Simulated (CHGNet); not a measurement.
# Rock-salt ScN

These are the machine-learned potential CHGNet-r²SCAN (trained on r²SCAN data) values and carry that method's errors.

Cell (relaxed at this level):

```
CELL_PARAMETERS angstrom
      0.00000     2.25630     2.25630
      2.25630     0.00000     2.25630
      2.25630     2.25630     0.00000
ATOMIC_POSITIONS crystal
  Sc 0.00000 0.00000 0.00000
  N  0.50000 0.50000 0.50000
```

| Quantity | Result |
|---|---|
| lattice parameter a | 4.513 Å |
| volume per atom | 11.49 Å³/atom |

Measured, for comparison: lattice constant a 4.501 Å (room temperature, no zero-point or thermal correction, our sources range from 4.500 to 4.520; as tabulated in Ekuma et al. (2012), arXiv:1206.4277); equilibrium volume per atom 11.40 Å³/atom (room temperature, no zero-point or thermal correction; as tabulated in Ekuma et al. (2012), arXiv:1206.4277). Computed (rounded) less measured: lattice constant a +0.3 % (inside the range of the sources held), equilibrium volume per atom +0.8 %.

A machine-learned potential is trained on density-functional data: it inherits that level's misses and adds fitting errors of its own.
